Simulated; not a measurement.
**AlO+ (triplet): one geometry, many settings**

Aim: run AlO+ (triplet) at one geometry under a spread of methods and options, and see what each costs and gives.

Computed with an electronic-structure code, Gaussian basis. Level: the settings change from run to run.

24 further runs of the same task are left out: 8 for a known fault of the program, 7 that didn't finish, 9 set aside as unsound or not needed.

**1. The geometry**

The geometry is a PBE0/def2-TZVP stationary point (not a proven minimum) of the parent state, kept for this charge and spin.

2 atoms, charge 1, spin multiplicity 3.

Atoms are counted from 1 here; the program's logs count them from 0.

Bond lengths: Al1–O2 1.784 Å.

**2. MRCISD+Q(4,8)/cc-pVDZ**

The input, in.yaml:

```yaml
crystal:
  periodic: [false, false, false]
  atoms:
    - {symbol: Al, position_ang: [0.000000, 0.000000, 0.000000]}
    - {symbol: O, position_ang: [0.000000, 0.000000, 1.784100]}
basis:
  gaussian: {orbitals: cc-pVDZ, point_charges: [{charge: -0.50, position_ang: [3.015, 0.364, 0.671]}]}
total_charge: 1
magnetization: {spin_polarized: false, initial_magnetization: 2}
correlation: {method: fic_mrcisd_q, electrons: outside_noble_gas, active_space: {window: {electrons: 4, orbitals: 8}, states: [{multiplicity: 3, weights: [0.5, 0.5]}], root: 0}}
scf: {lower_state_search: full}
```

Command:

```
dft run in.yaml --threads 1 --pin off --events-out ev --progress --plain --max-ram 2393MiB
```

The program printed:

```text
Functional definition: HF
  name "HF"
  cite "Fock, Z. Phys. 61, 126 (1930) doi:10.1007/BF01340294"
  parent pbe
  exchange = exact_x
  correlation = 0
543 factors; integrals over basis functions are off by at most 1.8e-7 eV
mean field evaluation 1: about -8607.3265 eV, gradient 4.7e1 eV
mean field evaluation 2: about -8607.3756 eV, gradient 4.7e1 eV
mean field evaluation 4: about -8612.7523 eV, gradient 1.1e1 eV
mean field evaluation 8: about -8613.4056 eV, gradient 1.6e-1 eV
mean field evaluation 16: about -8613.4368 eV, gradient 2.4e-6 eV
mean field evaluation 32: about -8613.4362 eV, gradient 1.1e-1 eV
mean field evaluation 64: about -8611.9030 eV, gradient 6.3e-1 eV
mean field evaluation 96: about -8613.4368 eV, gradient 4.9e-3 eV
mean field evaluation 128: about -8613.4367 eV, gradient 8.2e-2 eV
mean field evaluation 160: about -8613.4367 eV, gradient 1.5e-2 eV
mean field evaluation 192: about -8613.4363 eV, gradient 1.8e-1 eV
mean field -8613.43675619 eV, -316.5379623929 hartree, gradient 2.4e-6 eV, S^2 2.000000; 14 other end points of the search recorded, 0 dependent functions left out
reference -8613.43675619 eV, -316.5379623929 hartree; 11, 9 occupied and 21, 23 virtual orbitals, 543 factors
state -8614.42703385 eV, -316.5743544255 hartree
state -8614.33218888 eV, -316.5708689373 hartree
contracted CI cycle   1: correlation 0.00000000 eV, 0.0000000000 hartree, residual 2.04e1 eV
contracted CI cycle   2: correlation -3.57240728 eV, -0.1312835461 hartree, residual 4.80e0 eV
contracted CI cycle   3: correlation -3.86033630 eV, -0.1418647425 hartree, residual 2.11e0 eV
contracted CI cycle   4: correlation -3.93750963 eV, -0.1447008101 hartree, residual 1.04e0 eV
contracted CI cycle   5: correlation -3.95729390 eV, -0.1454278685 hartree, residual 5.04e-1 eV
contracted CI cycle   6: correlation -3.96161891 eV, -0.1455868098 hartree, residual 2.51e-1 eV
contracted CI cycle   7: correlation -3.96260142 eV, -0.1456229161 hartree, residual 1.01e-1 eV
contracted CI cycle   8: correlation -3.96274055 eV, -0.1456280292 hartree, residual 3.65e-2 eV
contracted CI cycle   9: correlation -3.96276056 eV, -0.1456287647 hartree, residual 1.48e-2 eV
contracted CI cycle  10: correlation -3.96276415 eV, -0.1456288966 hartree, residual 6.93e-3 eV
contracted CI cycle  11: correlation -3.96276503 eV, -0.1456289287 hartree, residual 3.43e-3 eV
contracted CI cycle  12: correlation -3.96276524 eV, -0.1456289365 hartree, residual 1.56e-3 eV
contracted CI cycle  13: correlation -3.96276529 eV, -0.1456289384 hartree, residual 9.02e-4 eV
contracted CI cycle  14: correlation -3.96276531 eV, -0.1456289391 hartree, residual 5.34e-4 eV
state -8614.42703385 eV, -316.5743544255 hartree; corrected -8618.64257442 eV, -316.7292726842 hartree
contracted CI cycle   1: correlation 0.00000000 eV, 0.0000000000 hartree, residual 2.04e1 eV
contracted CI cycle   2: correlation -3.57094499 eV, -0.1312298080 hartree, residual 4.79e0 eV
contracted CI cycle   3: correlation -3.85834691 eV, -0.1417916338 hartree, residual 2.11e0 eV
contracted CI cycle   4: correlation -3.93591450 eV, -0.1446421899 hartree, residual 1.05e0 eV
contracted CI cycle   5: correlation -3.95590062 eV, -0.1453766665 hartree, residual 5.06e-1 eV
contracted CI cycle   6: correlation -3.96025344 eV, -0.1455366296 hartree, residual 2.52e-1 eV
contracted CI cycle   7: correlation -3.96123485 eV, -0.1455726956 hartree, residual 1.01e-1 eV
contracted CI cycle   8: correlation -3.96137230 eV, -0.1455777469 hartree, residual 3.61e-2 eV
contracted CI cycle   9: correlation -3.96139157 eV, -0.1455784549 hartree, residual 1.43e-2 eV
contracted CI cycle  10: correlation -3.96139477 eV, -0.1455785728 hartree, residual 6.37e-3 eV
contracted CI cycle  11: correlation -3.96139543 eV, -0.1455785970 hartree, residual 2.82e-3 eV
contracted CI cycle  12: correlation -3.96139555 eV, -0.1455786014 hartree, residual 1.04e-3 eV
contracted CI cycle  13: correlation -3.96139557 eV, -0.1455786019 hartree, residual 3.85e-4 eV
state -8614.33218888 eV, -316.5708689373 hartree; corrected -8618.54755016 eV, -316.7257806069 hartree
Total energy: -8618.64257442 eV, -316.7292726842 hartree
```

Wall time 27 s (1 thread of Intel Xeon at 2.50GHz, shared host).

From the report: 784 determinants; active occupations (of the averaged states) 1.48, 1.48, 1.00, 0.01, 0.01, 0.00, 0.00, 0.00.

**3. MP2 on UHF/def2-SVP**

The input, in.yaml:

```yaml
crystal:
  periodic: [false, false, false]
  atoms:
    - {symbol: Al, position_ang: [0.000000, 0.000000, 0.000000]}
    - {symbol: O, position_ang: [0.000000, 0.000000, 1.784100]}
basis:
  gaussian: {orbitals: def2-SVP}
total_charge: 1
magnetization: {spin_polarized: true, initial_magnetization: 2}
correlation: {method: mp2, electrons: outside_noble_gas}
```

Launched as before.

The program printed:

```text
Functional definition: HF
  name "HF"
  cite "Fock, Z. Phys. 61, 126 (1930) doi:10.1007/BF01340294"
  parent pbe
  exchange = exact_x
  correlation = 0
286 factors; integrals over basis functions are off by at most 6.2e-4 eV
mean field evaluation 1: about -8600.8817 eV, gradient 3.6e1 eV
mean field evaluation 2: about -8600.9410 eV, gradient 3.6e1 eV
mean field evaluation 4: about -8606.9984 eV, gradient 2.5e0 eV
mean field evaluation 8: about -8607.1403 eV, gradient 7.9e-4 eV
mean field evaluation 16: about -8602.3469 eV, gradient 2.3e1 eV
mean field evaluation 32: about -8607.1396 eV, gradient 6.0e-2 eV
mean field evaluation 64: about -8605.6044 eV, gradient 8.5e-1 eV
mean field evaluation 96: about -8605.5225 eV, gradient 9.6e-5 eV
mean field evaluation 128: about -8601.3516 eV, gradient 6.2e-1 eV
mean field -8607.14029165 eV, -316.3065715890 hartree, gradient 2.8e-6 eV, S^2 2.022784; 10 other end points of the search recorded, 0 dependent functions left out
6 core orbitals not correlated: weight in the atoms' cores, before any rotation towards them, 1.000 or more for the frozen orbitals, at most 0.000 for the correlated occupied ones
reference -8607.14029165 eV, -316.3065715890 hartree; 5, 3 occupied and 21, 23 virtual orbitals, 286 factors
second order -4.44290510 eV of doubles, -0.00000000 eV of singles
Total energy: -8611.58319675 eV, -316.4698453399 hartree
```

Run time: 4 s. Hardware: 1 thread of Intel Xeon at 2.50GHz, shared host.

From the report: ⟨S²⟩ of the determinant 2.023 (pure triplet: 2.00).

**4. HF/cc-pVDZ**

The input, in.yaml:

```yaml
crystal:
  periodic: [false, false, false]
  atoms:
    - {symbol: Al, position_ang: [0.000000, 0.000000, 0.000000]}
    - {symbol: O, position_ang: [0.000000, 0.000000, 1.784100]}
basis:
  gaussian: {orbitals: cc-pVDZ}
total_charge: 1
magnetization: {spin_polarized: true, initial_magnetization: 2}
hamiltonian: {xc: hf}
scf: {lower_state_search: light}
output: {orbitals: {seedname: orbitals}}
```

Launched as before.

The program printed:

```text
Functional definition: HF
  name "HF"
  cite "Fock, Z. Phys. 61, 126 (1930) doi:10.1007/BF01340294"
  parent pbe
  exchange = exact_x
  correlation = 0
309 factors; integrals over basis functions are off by at most 6.8e-4 eV
mean field evaluation 1: about -8604.7636 eV, gradient 3.6e1 eV
mean field evaluation 2: about -8604.8260 eV, gradient 3.6e1 eV
mean field evaluation 4: about -8610.9740 eV, gradient 2.5e0 eV
mean field evaluation 8: about -8611.1248 eV, gradient 5.6e-2 eV
mean field evaluation 16: about -8609.4087 eV, gradient 1.6e1 eV
mean field evaluation 32: about -8608.8468 eV, gradient 1.3e1 eV
mean field evaluation 64: about -8605.3009 eV, gradient 4.2e0 eV
mean field -8611.12499074 eV, -316.4530065795 hartree, gradient 5.3e-5 eV, S^2 2.028663; 0 other end points of the search recorded, 0 dependent functions left out
reference -8611.12499074 eV, -316.4530065795 hartree; 11, 9 occupied and 21, 23 virtual orbitals, 309 factors
Total energy: -8611.12499074 eV, -316.4530065795 hartree
```

It took 1.6 s on 1 thread of Intel Xeon at 2.50GHz, shared host.

From the report: ⟨S²⟩ of the determinant 2.029 (pure triplet: 2.00).

**5. MP2 on ROHF/6-31G**

The input, in.yaml:

```yaml
crystal:
  periodic: [false, false, false]
  atoms:
    - {symbol: Al, position_ang: [0.000000, 0.000000, 0.000000]}
    - {symbol: O, position_ang: [0.000000, 0.000000, 1.784100]}
basis:
  gaussian: {orbitals: 6-31G, point_charges: [{charge: -0.50, position_ang: [3.755, -0.592, -0.323]}]}
total_charge: 1
magnetization: {spin_polarized: false, initial_magnetization: 2}
correlation: {method: mp2, electrons: valence}
accuracy: high
```

The command is unchanged.

The program printed:

```text
Functional definition: HF
  name "HF"
  cite "Fock, Z. Phys. 61, 126 (1930) doi:10.1007/BF01340294"
  parent pbe
  exchange = exact_x
  correlation = 0
411 factors; integrals over basis functions are off by at most 3.9e-9 eV
mean field evaluation 1: about -8605.4659 eV, gradient 4.7e1 eV
mean field evaluation 2: about -8605.5691 eV, gradient 4.6e1 eV
mean field evaluation 4: about -8610.9092 eV, gradient 1.1e1 eV
mean field evaluation 8: about -8611.5899 eV, gradient 1.8e0 eV
mean field evaluation 16: about -8611.6191 eV, gradient 9.7e-3 eV
mean field evaluation 32: about -8611.6173 eV, gradient 1.5e-1 eV
mean field evaluation 64: about -8611.4287 eV, gradient 5.8e0 eV
mean field evaluation 96: about -8611.6103 eV, gradient 5.4e-1 eV
mean field evaluation 128: about -8611.6191 eV, gradient 8.6e-7 eV
mean field -8611.61907982 eV, -316.4711640184 hartree, gradient 1.8e-8 eV, S^2 2.000000; 8 other end points of the search recorded, 0 dependent functions left out
mean field evaluation 160: about -8611.7783 eV, gradient 2.5e-2 eV
mean field evaluation 192: about -8611.7434 eV, gradient 4.0e-1 eV
mean field evaluation 224: about -8604.8831 eV, gradient 1.0e1 eV
mean field evaluation 256: about -8611.7324 eV, gradient 6.0e-2 eV
6 core orbitals not correlated: weight in the atoms' cores, before any rotation towards them, 1.000 or more for the frozen orbitals, at most 0.000 for the correlated occupied ones
reference -8611.61907982 eV, -316.4711640184 hartree; 5, 3 occupied and 11, 13 virtual orbitals, 411 factors
second order -2.88438413 eV of doubles, -0.04705720 eV of singles
Total energy: -8614.55052115 eV, -316.5788925004 hartree
```

Wall time 5.5 s (1 thread of Intel Xeon at 2.50GHz, shared host).

**6. HF/6-31G**

The input, in.yaml:

```yaml
crystal:
  periodic: [false, false, false]
  atoms:
    - {symbol: Al, position_ang: [0.000000, 0.000000, 0.000000]}
    - {symbol: O, position_ang: [0.000000, 0.000000, 1.784100]}
basis:
  gaussian: {orbitals: 6-31G}
total_charge: 1
magnetization: {spin_polarized: true, initial_magnetization: 2}
hamiltonian: {xc: hf}
output: {orbitals: {seedname: orbitals}}
```

The command is unchanged.

The program printed:

```text
Functional definition: HF
  name "HF"
  cite "Fock, Z. Phys. 61, 126 (1930) doi:10.1007/BF01340294"
  parent pbe
  exchange = exact_x
  correlation = 0
213 factors; integrals over basis functions are off by at most 1.6e-4 eV
mean field evaluation 1: about -8603.3999 eV, gradient 3.6e1 eV
mean field evaluation 2: about -8603.5195 eV, gradient 3.5e1 eV
mean field evaluation 4: about -8609.5617 eV, gradient 2.5e0 eV
mean field evaluation 8: about -8609.7515 eV, gradient 2.1e-1 eV
mean field evaluation 16: about -8609.7555 eV, gradient 4.7e-5 eV
mean field evaluation 32: about -8607.2583 eV, gradient 1.0e1 eV
mean field evaluation 64: about -8608.4122 eV, gradient 5.4e-1 eV
mean field evaluation 96: about -8609.7438 eV, gradient 5.7e-1 eV
mean field -8609.75550818 eV, -316.4026790237 hartree, gradient 4.7e-5 eV, S^2 2.043563; 2 other end points of the search recorded, 0 dependent functions left out
reference -8609.75550818 eV, -316.4026790237 hartree; 11, 9 occupied and 11, 13 virtual orbitals, 213 factors
Total energy: -8609.75550818 eV, -316.4026790237 hartree
```

Run time: 1.4 s. Hardware: 1 thread of Intel Xeon at 2.50GHz, shared host.

From the report: ⟨S²⟩ of the determinant 2.044 (pure triplet: 2.00).

**7. HF/def2-SVP**

The input, in.yaml:

```yaml
crystal:
  periodic: [false, false, false]
  atoms:
    - {symbol: Al, position_ang: [0.000000, 0.000000, 0.000000]}
    - {symbol: O, position_ang: [0.000000, 0.000000, 1.784100]}
basis:
  gaussian: {orbitals: def2-SVP}
total_charge: 1
magnetization: {spin_polarized: false, initial_magnetization: 2}
hamiltonian: {xc: hf}
accuracy: high
output: {forces: true, orbitals: {seedname: orbitals}}
```

Same command.

The program printed:

```text
Functional definition: HF
  name "HF"
  cite "Fock, Z. Phys. 61, 126 (1930) doi:10.1007/BF01340294"
  parent pbe
  exchange = exact_x
  correlation = 0
526 factors; integrals over basis functions are off by at most 3.9e-9 eV
mean field evaluation 1: about -8600.9333 eV, gradient 4.7e1 eV
mean field evaluation 2: about -8600.9931 eV, gradient 4.6e1 eV
mean field evaluation 4: about -8606.3074 eV, gradient 1.1e1 eV
mean field evaluation 8: about -8606.9333 eV, gradient 1.6e-1 eV
mean field evaluation 16: about -8606.9708 eV, gradient 1.6e-6 eV
mean field evaluation 32: about -8605.2853 eV, gradient 3.9e0 eV
mean field -8606.97075783 eV, -316.3003413361 hartree, gradient 4.3e-8 eV, S^2 2.000000; 0 other end points of the search recorded, 0 dependent functions left out
the calculation of the forces begins
reference -8606.97075783 eV, -316.3003413361 hartree; 11, 9 occupied and 21, 23 virtual orbitals, 526 factors
Total energy: -8606.97075783 eV, -316.3003413361 hartree
Atom 0 at     0.000000     0.000000     0.000000 Å, force    -0.000000     0.000000     1.840999 eV/Å
Atom 1 at     0.000000     0.000000     1.784100 Å, force     0.000000     0.000000    -1.840999 eV/Å
Dipole moment:    -0.000000     0.000000    -1.208603 e Å
```

Run time: 1.6 s. Hardware: 1 thread of Intel Xeon at 2.50GHz, shared host.

**8. CCSDT(Q) on UHF/def2-SVP**

The input, in.yaml:

```yaml
crystal:
  periodic: [false, false, false]
  atoms:
    - {symbol: Al, position_ang: [0.000000, 0.000000, 0.000000]}
    - {symbol: O, position_ang: [0.000000, 0.000000, 1.784100]}
basis:
  gaussian: {orbitals: def2-SVP}
total_charge: 1
magnetization: {spin_polarized: true, initial_magnetization: 2}
correlation: {method: ccsdt_q, electrons: outside_noble_gas}
output: {forces: true}
```

Same command.

The program printed:

```text
Functional definition: HF
  name "HF"
  cite "Fock, Z. Phys. 61, 126 (1930) doi:10.1007/BF01340294"
  parent pbe
  exchange = exact_x
  correlation = 0
481 factors; integrals over basis functions are off by at most 1.2e-7 eV
mean field evaluation 1: about -8600.8818 eV, gradient 3.6e1 eV
mean field evaluation 2: about -8600.9410 eV, gradient 3.6e1 eV
mean field evaluation 4: about -8606.9983 eV, gradient 2.5e0 eV
mean field evaluation 8: about -8607.1403 eV, gradient 7.9e-4 eV
mean field evaluation 16: about -8607.0005 eV, gradient 2.5e0 eV
mean field evaluation 32: about -8607.1403 eV, gradient 2.6e-4 eV
mean field evaluation 64: about -8605.3466 eV, gradient 2.3e-4 eV
mean field evaluation 96: about -8605.4236 eV, gradient 2.5e0 eV
mean field evaluation 128: about -8602.1866 eV, gradient 7.4e-1 eV
mean field evaluation 160: about -8607.1078 eV, gradient 1.2e0 eV
mean field evaluation 192: about -8605.5225 eV, gradient 8.6e-4 eV
mean field evaluation 224: about -8599.5583 eV, gradient 2.0e1 eV
mean field evaluation 256: about -8600.4075 eV, gradient 1.2e1 eV
mean field evaluation 288: about -8601.4734 eV, gradient 1.2e1 eV
mean field evaluation 320: about -8607.1009 eV, gradient 8.0e-1 eV
mean field evaluation 352: about -8601.2369 eV, gradient 3.4e0 eV
mean field evaluation 384: about -8605.2985 eV, gradient 8.7e-1 eV
mean field evaluation 416: about -8600.7420 eV, gradient 1.1e-3 eV
mean field evaluation 448: about -8599.6848 eV, gradient 4.9e-1 eV
mean field evaluation 480: about -8599.8401 eV, gradient 1.8e-3 eV
mean field evaluation 512: about -8602.1958 eV, gradient 7.1e-3 eV
mean field evaluation 544: about -8599.3556 eV, gradient 3.3e0 eV
mean field evaluation 576: about -8604.9551 eV, gradient 3.6e0 eV
mean field evaluation 608: about -8605.5225 eV, gradient 4.4e-4 eV
mean field evaluation 640: about -8601.3637 eV, gradient 2.0e-2 eV
mean field evaluation 672: about -8600.2906 eV, gradient 1.6e1 eV
mean field -8607.14034452 eV, -316.3065735319 hartree, gradient 2.8e-6 eV, S^2 2.022784; 10 other end points of the search recorded, 0 dependent functions left out
determinant -8607.14034452 eV, -316.3065735319 hartree, with singles and doubles -8612.00510498 eV, -316.4853501813 hartree
determinant -8605.52249899 eV, -316.2471188053 hartree, with singles and doubles -8609.96017519 eV, -316.4102003975 hartree
determinant -8605.34661785 eV, -316.2406552926 hartree, with singles and doubles -8610.19636864 eV, -316.4188803469 hartree
6 core orbitals not correlated: weight in the atoms' cores, before any rotation towards them, 1.000 or more for the frozen orbitals, at most 0.000 for the correlated occupied ones
reference -8607.14034452 eV, -316.3065735319 hartree; 5, 3 occupied and 21, 23 virtual orbitals, 481 factors
second order -4.44293162 eV of doubles, -0.00000000 eV of singles
cycle   1  -4.63763851 eV  change   -1.9e-1 eV  update   8.2e-2
cycle   2  -4.82326417 eV  change   -1.9e-1 eV  update   4.6e-2
cycle   3  -5.01381433 eV  change   -1.9e-1 eV  update   2.9e-2
cycle   4  -5.02367718 eV  change   -9.9e-3 eV  update   1.3e-2
cycle   5  -5.00848402 eV  change    1.5e-2 eV  update   7.6e-3
cycle   6  -5.01522260 eV  change   -6.7e-3 eV  update   3.7e-3
cycle   7  -5.01983881 eV  change   -4.6e-3 eV  update   2.2e-3
cycle   8  -5.01955556 eV  change    2.8e-4 eV  update   1.2e-3
cycle   9  -5.01969363 eV  change   -1.4e-4 eV  update   6.7e-4
cycle  10  -5.01998769 eV  change   -2.9e-4 eV  update   4.2e-4
cycle  11  -5.01988225 eV  change    1.1e-4 eV  update   2.6e-4
cycle  12  -5.02013020 eV  change   -2.5e-4 eV  update   1.5e-4
cycle  13  -5.02016102 eV  change   -3.1e-5 eV  update   9.6e-5
cycle  14  -5.02013990 eV  change    2.1e-5 eV  update   3.7e-5
cycle  15  -5.02016089 eV  change   -2.1e-5 eV  update   2.0e-5
cycle  16  -5.02017356 eV  change   -1.3e-5 eV  update   1.1e-5
cycle  17  -5.02018253 eV  change   -9.0e-6 eV  update   6.4e-6
cycle  18  -5.02019060 eV  change   -8.1e-6 eV  update   4.3e-6
cycle  19  -5.02019326 eV  change   -2.7e-6 eV  update   2.2e-6
cycle  20  -5.02019313 eV  change    1.2e-7 eV  update   1.2e-6
cycle  21  -5.02019367 eV  change   -5.4e-7 eV  update   7.4e-7
perturbative correction -0.01577077 eV, -0.0005795651 hartree
the calculation of the forces begins
Total energy: -8612.17630896 eV, -316.4916418116 hartree
Atom 0 at     0.000000     0.000000     0.000000 Å, force     0.000000     0.000000     0.415261 eV/Å
Atom 1 at     0.000000     0.000000     1.784100 Å, force    -0.000000    -0.000000    -0.415261 eV/Å
Dipole moment:     0.000000    -0.000000    -0.980972 e Å
```

It took 86 s on 1 thread of Intel Xeon at 2.50GHz, shared host; peak memory 0.36 GiB.

From the report: ⟨S²⟩ of the determinant 2.023 (pure triplet: 2.00); correlation -5.0360 eV; T1 0.030; largest double amplitude 0.06.

(Part 1 of 2 ends here.)
